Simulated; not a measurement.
# AlH₃F (doublet): one geometry, many settings at distance Al1–H4 along a hydrogen transfer = 1.815 Å

What do other methods and options give for AlH₃F (doublet) at this geometry, and how long do they take?

Computed with an electronic-structure code, Gaussian basis. Level: the settings change from run to run.

19 further runs of the same task are left out: 9 for a known fault of the program, 8 that didn't finish, 2 set aside as unsound or not needed.

### Step 1. What is computed

The geometry derives from fragments relaxed apart (PBE0/def2-TZVP) and kept rigid, so it is no stationary point. A hydrogen atom is moved between rigid fragments.

5 atoms, charge 0, spin multiplicity 2.

Atoms are counted from 1 here; the program's logs count them from 0.

Bond lengths: Al1–H2 1.586 Å, Al1–H3 1.586 Å, Al1–H4 1.815 Å, H4–F5 0.991 Å. Angles: H2–Al1–H3 120.0°, H2–Al1–H4 120.0°, H3–Al1–H4 120.0°, Al1–H4–F5 180.0°.

### Step 2. BCCD(T) on UHF/6-31G*

Input file in.yaml:

```yaml
crystal:
  periodic: [false, false, false]
  atoms:
    - {symbol: Al, position_ang: [-1.092579, 0.000000, 0.000000]}
    - {symbol: H, position_ang: [-1.885503, 1.373384, 0.000000]}
    - {symbol: H, position_ang: [-1.885503, -1.373384, 0.000000]}
    - {symbol: H, position_ang: [0.722421, 0.000000, 0.000000]}
    - {symbol: F, position_ang: [1.713421, 0.000000, 0.000000]}
basis:
  gaussian: {orbitals: "6-31G*"}
magnetization: {spin_polarized: true, initial_magnetization: 1}
correlation: {method: bccd_t, electrons: valence}
scf: {lower_state_search: light}
```

Command:

```bash
$ dft run in.yaml --threads 1 --pin off --events-out ev --progress --plain --max-ram 2393MiB
```

Standard output, cut to the lines that bear on the results:

```text
Functional definition: HF
  name "HF"
  cite "Fock, Z. Phys. 61, 126 (1930) doi:10.1007/BF01340294"
  parent pbe
[...]
386 factors; integrals over basis functions are off by at most 5.9e-4 eV
[...]
mean field -9333.06824829 eV, -342.9839319436 hartree, gradient 2.7e-6 eV, S^2 0.759309; 1 other end points of the search recorded, 0 dependent functions left out
determinant -9333.06824829 eV, -342.9839319436 hartree, with singles and doubles -9339.77390675 eV, -343.2303603470 hartree
determinant -9330.48525564 eV, -342.8890087149 hartree, with singles and doubles -9337.58964327 eV, -343.1500901447 hartree
6 core orbitals not correlated: weight in the atoms' cores, before any rotation towards them, 1.000 or more for the frozen orbitals, at most 0.000 for the correlated occupied ones
reference -9333.06824829 eV, -342.9839319436 hartree; 7, 6 occupied and 27, 28 virtual orbitals, 386 factors
second order -6.16863494 eV of doubles, -0.00000000 eV of singles
cycle   1  -6.69662684 eV  change    9.0e-3 eV  update   6.7e-3
[...]
cycle   8  -6.69386372 eV  change   -9.5e-7 eV  update   9.6e-6
perturbative correction -0.10706000 eV, -0.0039343825 hartree
Total energy: -9339.86917201 eV, -343.2338612806 hartree
```

It took 1.8 s on 1 thread of Arm Neoverse V1, shared host.

From the report: ⟨S²⟩ of the determinant 0.759 (pure doublet: 0.75); correlation -6.8009 eV; largest double amplitude 0.05.

### Step 3. BCCD/6-31G*

in.yaml, as its differences from that of step 2:

```diff
@@ -10,4 +10,5 @@
   gaussian: {orbitals: "6-31G*"}
-magnetization: {spin_polarized: true, initial_magnetization: 1}
-correlation: {method: bccd_t, electrons: valence}
-scf: {lower_state_search: light}
+magnetization: {spin_polarized: false, initial_magnetization: 1}
+hamiltonian: {xc: {name: B3LYP}}
+correlation: {method: bccd, electrons: outside_noble_gas, diis_vectors: 2}
+output: {forces: true}
```

Launched as before.

Standard output, cut to the lines that bear on the results:

```text
Functional definition: B3LYP
  name "B3LYP"
  cite "Stephens, Devlin, Chabalowski & Frisch, J. Phys. Chem. 98, 11623 (1994) doi:10.1021/j100096a001"
  cite "Becke, Phys. Rev. A 38, 3098 (1988) doi:10.1103/PhysRevA.38.3098"
  cite "Lee, Yang & Parr, Phys. Rev. B 37, 785 (1988) doi:10.1103/PhysRevB.37.785"
  cite "Vosko, Wilk & Nusair, Can. J. Phys. 58, 1200 (1980) doi:10.1139/p80-159"
[...]
386 factors; integrals over basis functions are off by at most 5.9e-4 eV
[...]
mean field -9360.06586343 eV, -343.9760760006 hartree, gradient 2.0e-6 eV, S^2 0.750000; 0 other end points of the search recorded, 0 dependent functions left out
[...]
6 core orbitals not correlated: weight in the atoms' cores, before any rotation towards them, 1.000 or more for the frozen orbitals, at most 0.000 for the correlated occupied ones
reference -9332.60048002 eV, -342.9667417769 hartree; 7, 6 occupied and 27, 28 virtual orbitals, 386 factors
second order -6.48193578 eV of doubles, -0.28415287 eV of singles
cycle   1  -6.84721083 eV  change   -8.2e-2 eV  update   6.8e-2
[...]
cycle  16  -7.09460579 eV  change    4.4e-9 eV  update   8.9e-7
[...]
Total energy: -9339.69508581 eV, -343.2274637309 hartree
Atom 0 at    -1.092579     0.000000     0.000000 Å, force    -1.777985    -0.000000     0.000000 eV/Å
Atom 1 at    -1.885503     1.373384     0.000000 Å, force    -0.074265     0.263664     0.000000 eV/Å
Atom 2 at    -1.885503    -1.373384     0.000000 Å, force    -0.074265    -0.263664    -0.000000 eV/Å
Atom 3 at     0.722421     0.000000     0.000000 Å, force     1.766967     0.000000    -0.000000 eV/Å
Atom 4 at     1.713421     0.000000     0.000000 Å, force     0.159548     0.000000     0.000000 eV/Å
Dipole moment:    -0.444596    -0.000000     0.000000 e Å
```

Wall time 5.5 s (1 thread of Arm Neoverse V1, shared host).

From the report: correlation -7.0946 eV; largest double amplitude 0.05.

### Step 4. HF/cc-pVDZ

in.yaml, as its differences from that of step 3:

```diff
@@ -9,6 +9,5 @@
 basis:
-  gaussian: {orbitals: "6-31G*"}
+  gaussian: {orbitals: cc-pVDZ}
 magnetization: {spin_polarized: false, initial_magnetization: 1}
-hamiltonian: {xc: {name: B3LYP}}
-correlation: {method: bccd, electrons: outside_noble_gas, diis_vectors: 2}
-output: {forces: true}
+hamiltonian: {xc: hf}
+output: {orbitals: {seedname: orbitals}}
```

Same command.

Standard output:

```text
Functional definition: HF
  name "HF"
  cite "Fock, Z. Phys. 61, 126 (1930) doi:10.1007/BF01340294"
  parent pbe
  exchange = exact_x
  correlation = 0
437 factors; integrals over basis functions are off by at most 1.8e-3 eV
mean field evaluation 1: about -9332.0948 eV, gradient 2.5e1 eV
mean field evaluation 2: about -9332.1161 eV, gradient 2.5e1 eV
mean field evaluation 4: about -9333.8246 eV, gradient 1.6e0 eV
mean field evaluation 8: about -9333.8549 eV, gradient 8.0e-2 eV
mean field evaluation 16: about -9333.8550 eV, gradient 2.3e-5 eV
mean field -9333.85496945 eV, -343.0128434133 hartree, gradient 2.3e-5 eV, S^2 0.750000; 0 other end points of the search recorded, 0 dependent functions left out
reference -9333.85496945 eV, -343.0128434133 hartree; 13, 12 occupied and 34, 35 virtual orbitals, 437 factors
Total energy: -9333.85496945 eV, -343.0128434133 hartree
```

Run time: 0.27 s. Hardware: 1 thread of Arm Neoverse V1, shared host.

### Step 5. CCSD on ROHF/def2-SVP

in.yaml, as its differences from that of step 4:

```diff
@@ -9,5 +9,5 @@
 basis:
-  gaussian: {orbitals: cc-pVDZ}
+  gaussian: {orbitals: def2-SVP, fitting: {mean_field: def2-universal-jkfit}}
 magnetization: {spin_polarized: false, initial_magnetization: 1}
-hamiltonian: {xc: hf}
-output: {orbitals: {seedname: orbitals}}
+correlation: {method: ccsd, electrons: all}
+accuracy: high
```

Same command.

Standard output, cut to the lines that bear on the results:

```text
Functional definition: HF
  name "HF"
  cite "Fock, Z. Phys. 61, 126 (1930) doi:10.1007/BF01340294"
  parent pbe
[...]
259 factors; integrals over basis functions are off by at most 4.1e-1 eV
[...]
mean field -9329.32338894 eV, -342.8463109009 hartree, gradient 6.8e-9 eV, S^2 0.750000; 1 other end points of the search recorded, 0 dependent functions left out
[...]
determinant -9329.32338894 eV, -342.8463109009 hartree, with singles and doubles -9337.47969046 eV, -343.1460494535 hartree
determinant -9326.67177300 eV, -342.7488658124 hartree, with singles and doubles -9335.18002817 eV, -343.0615384231 hartree
reference -9329.32338894 eV, -342.8463109009 hartree; 13, 12 occupied and 34, 35 virtual orbitals, 259 factors
second order -7.51113194 eV of doubles, -0.03868400 eV of singles
cycle   1  -8.15667001 eV  change   -3.7e-4 eV  update   7.1e-4
[...]
cycle  17  -8.15666504 eV  change   1.0e-10 eV  update   1.5e-9
Total energy: -9337.48005398 eV, -343.1460628124 hartree
```

It took 4.3 s on 1 thread of Arm Neoverse V1, shared host.

From the report: correlation -8.1567 eV; T1 0.012; largest double amplitude 0.04.

### Step 6. HF/cc-pVDZ

in.yaml, as its differences from that of step 5:

```diff
@@ -9,5 +9,6 @@
 basis:
-  gaussian: {orbitals: def2-SVP, fitting: {mean_field: def2-universal-jkfit}}
+  gaussian: {orbitals: cc-pVDZ}
 magnetization: {spin_polarized: false, initial_magnetization: 1}
-correlation: {method: ccsd, electrons: all}
+hamiltonian: {xc: hf}
 accuracy: high
+output: {forces: true, orbitals: {seedname: orbitals}}
```

Launched as before.

Standard output, cut to the lines that bear on the results:

```text
Functional definition: HF
  name "HF"
  cite "Fock, Z. Phys. 61, 126 (1930) doi:10.1007/BF01340294"
  parent pbe
[...]
939 factors; integrals over basis functions are off by at most 3.5e-9 eV
[...]
mean field -9333.85502989 eV, -343.0128456342 hartree, gradient 7.8e-9 eV, S^2 0.750000; 0 other end points of the search recorded, 0 dependent functions left out
[...]
reference -9333.85502989 eV, -343.0128456342 hartree; 13, 12 occupied and 34, 35 virtual orbitals, 939 factors
Total energy: -9333.85502989 eV, -343.0128456342 hartree
Atom 0 at    -1.092579     0.000000     0.000000 Å, force    -2.287510    -0.000000    -0.000000 eV/Å
Atom 1 at    -1.885503     1.373384     0.000000 Å, force     0.045024     0.072651    -0.000000 eV/Å
Atom 2 at    -1.885503    -1.373384     0.000000 Å, force     0.045024    -0.072651     0.000000 eV/Å
Atom 3 at     0.722421     0.000000     0.000000 Å, force     3.578661    -0.000000     0.000000 eV/Å
Atom 4 at     1.713421     0.000000     0.000000 Å, force    -1.381199    -0.000000    -0.000000 eV/Å
Dipole moment:    -0.421029    -0.000000    -0.000000 e Å
```

Wall time 1.3 s (1 thread of Arm Neoverse V1, shared host).

### Step 7. CISD/cc-pVDZ

in.yaml, as its differences from that of step 6:

```diff
@@ -9,6 +9,4 @@
 basis:
-  gaussian: {orbitals: cc-pVDZ}
+  gaussian: {orbitals: cc-pVDZ, point_charges: [{charge: 1.00, position_ang: [5.735, -0.539, -0.342]}]}
 magnetization: {spin_polarized: false, initial_magnetization: 1}
-hamiltonian: {xc: hf}
-accuracy: high
-output: {forces: true, orbitals: {seedname: orbitals}}
+correlation: {active_space: {ras: {orbitals: [6, 1, 34], electrons: 13, max_holes: 2, max_particles: 2}, fixed_orbitals: true}}
```

Launched as before.

Standard output:

```text
Functional definition: HF
  name "HF"
  cite "Fock, Z. Phys. 61, 126 (1930) doi:10.1007/BF01340294"
  parent pbe
  exchange = exact_x
  correlation = 0
437 factors; integrals over basis functions are off by at most 1.8e-3 eV
mean field evaluation 1: about -9332.4045 eV, gradient 2.6e1 eV
mean field evaluation 2: about -9332.4259 eV, gradient 2.6e1 eV
mean field evaluation 4: about -9334.1786 eV, gradient 1.6e0 eV
mean field evaluation 8: about -9334.2098 eV, gradient 8.0e-2 eV
mean field -9334.20990613 eV, -343.0258870957 hartree, gradient 8.2e-7 eV, S^2 0.750000; 0 other end points of the search recorded, 0 dependent functions left out
reference -9334.20990613 eV, -343.0258870957 hartree; 13, 12 occupied and 34, 35 virtual orbitals, 437 factors
state -9341.61035218 eV, -343.2978484717 hartree
Total energy: -9341.61035218 eV, -343.2978484717 hartree
```

Wall time 4.3 s (1 thread of Arm Neoverse V1, shared host).

From the report: 108,671 determinants.

### Step 8. CASSCF(3,8)/6-31G*

Input file in.yaml:

```yaml
crystal:
  periodic: [false, false, false]
  atoms:
    - {symbol: Al, position_ang: [-1.092579, 0.000000, 0.000000]}
    - {symbol: H, position_ang: [-1.885503, 1.373384, 0.000000]}
    - {symbol: H, position_ang: [-1.885503, -1.373384, 0.000000]}
    - {symbol: H, position_ang: [0.722421, 0.000000, 0.000000]}
    - {symbol: F, position_ang: [1.713421, 0.000000, 0.000000]}
basis:
  gaussian: {orbitals: "6-31G*", point_charges: [{charge: 0.50, position_ang: [5.581, -0.527, 0.603]}]}
magnetization: {spin_polarized: false, initial_magnetization: 1}
correlation: {active_space: {window: {electrons: 3, orbitals: 8}}}
output: {forces: true}
```

Same command.

Standard output, cut to the lines that bear on the results:

```text
Functional definition: HF
  name "HF"
  cite "Fock, Z. Phys. 61, 126 (1930) doi:10.1007/BF01340294"
  parent pbe
[...]
386 factors; integrals over basis functions are off by at most 5.9e-4 eV
[...]
mean field -9333.17175723 eV, -342.9877358272 hartree, gradient 7.3e-7 eV, S^2 0.750000; 0 other end points of the search recorded, 0 dependent functions left out
reference -9333.17175723 eV, -342.9877358272 hartree; 13, 12 occupied and 27, 28 virtual orbitals, 386 factors
state -9334.05685234 eV, -343.0202624726 hartree
[...]
Total energy: -9334.05685234 eV, -343.0202624726 hartree
Atom 0 at    -1.092579     0.000000     0.000000 Å, force    -2.387405     0.011233    -0.007507 eV/Å
Atom 1 at    -1.885503     1.373384     0.000000 Å, force     0.105389     0.037561     0.000767 eV/Å
Atom 2 at    -1.885503    -1.373384     0.000000 Å, force     0.104569    -0.044725     0.001135 eV/Å
Atom 3 at     0.722421     0.000000     0.000000 Å, force     1.731926     0.002179     0.000191 eV/Å
Atom 4 at     1.713421     0.000000     0.000000 Å, force     0.519321    -0.018637     0.020550 eV/Å
Dipole moment:    -0.454488     0.004106    -0.004200 e Å
```

Wall time 2.2 s (1 thread of Arm Neoverse V1, shared host).

From the report: 224 determinants; active occupations 1.97, 1.00, 0.02, 0.00, 0.00, 0.00, 0.00, 0.00.

### Step 9. BCCD(T)/def2-mTZVP

Input file in.yaml:

```yaml
crystal:
  periodic: [false, false, false]
  atoms:
    - {symbol: Al, position_ang: [-1.092579, 0.000000, 0.000000]}
    - {symbol: H, position_ang: [-1.885503, 1.373384, 0.000000]}
    - {symbol: H, position_ang: [-1.885503, -1.373384, 0.000000]}
    - {symbol: H, position_ang: [0.722421, 0.000000, 0.000000]}
    - {symbol: F, position_ang: [1.713421, 0.000000, 0.000000]}
basis:
  gaussian: {orbitals: def2-mTZVP}
magnetization: {spin_polarized: true, initial_magnetization: 1}
hamiltonian: {xc: {name: PBE}}
correlation: {method: bccd_t, electrons: outside_noble_gas}
```

Launched as before.

Standard output, cut to the lines that bear on the results:

```text
Functional definition: PBE
  name "PBE"
  cite "Perdew, Burke & Ernzerhof, Phys. Rev. Lett. 77, 3865 (1996) doi:10.1103/PhysRevLett.77.3865"
  parent pbe
[...]
449 factors; integrals over basis functions are off by at most 1.5e-3 eV
[...]
mean field -9354.98432655 eV, -343.7893329646 hartree, gradient 4.6e-6 eV, S^2 0.750965; 0 other end points of the search recorded, 0 dependent functions left out
6 core orbitals not correlated: weight in the atoms' cores, before any rotation towards them, 1.000 or more for the frozen orbitals, at most 0.000 for the correlated occupied ones
reference -9334.17586717 eV, -343.0246361870 hartree; 7, 6 occupied and 37, 38 virtual orbitals, 449 factors
second order -7.40394000 eV of doubles, -0.46422431 eV of singles
cycle   1  -7.60841800 eV  change    2.5e-1 eV  update   8.2e-2
[...]
cycle  10  -7.91403292 eV  change   -2.7e-7 eV  update   9.0e-6
perturbative correction -0.17564412 eV, -0.0064548022 hartree
Total energy: -9342.26554421 eV, -343.3219263348 hartree
```

Run time: 3.3 s. Hardware: 1 thread of Arm Neoverse V1, shared host.

From the report: ⟨S²⟩ of the determinant 0.751 (pure doublet: 0.75); correlation -8.0897 eV; largest double amplitude 0.04.

### Step 10. All runs side by side

Where basis and cores are those of an earlier UCCSDT(Q)/cc-pVDZ run (-9341.9921 eV), and the state is the same kind, the miss against it is given.

| level | correlated | functions | energy (eV) | from UCCSDT(Q) (meV) | time |
| --- | --- | --- | --- | --- | --- |
| BCCD(T) on UHF/6-31G* | valence | 40 | -9339.8692 |  | 1.8 s |
| BCCD/6-31G* (on B3LYP orbitals) | outside noble gas | 40 | -9339.6951 |  | 5.5 s |
| HF/cc-pVDZ |  | 47 | -9333.8550 | 8137.1 | 0.27 s |
| CCSD on ROHF/def2-SVP | all | 47 | -9337.4801 |  | 4.3 s |
| HF/cc-pVDZ |  | 47 | -9333.8550 | 8137.0 | 1.3 s |
| CISD/cc-pVDZ (beside a point charge) | outside noble gas | 47 | -9341.6104 |  | 4.3 s |
| CASSCF(3,8)/6-31G* (beside a point charge) |  | 40 | -9334.0569 |  | 2.2 s |
| BCCD(T)/def2-mTZVP (on PBE orbitals) | outside noble gas | 50 | -9342.2655 |  | 3.3 s |

### Step 11. Outcome

| quantity | value |
| --- | --- |
| runs | 8 |
| quickest | HF/cc-pVDZ, 0.27 s |
| slowest | BCCD/6-31G* (on B3LYP orbitals), 5.5 s |

**Reading.** Total energies in different bases, with other cores or another treatment of relativity can't be set against each other. BCCD/6-31G* (on B3LYP orbitals) took 20 times as long as HF/cc-pVDZ; the jobs differ in more than the method. Hartree-Fock, CASSCF and CASCI lack dynamic correlation by design.
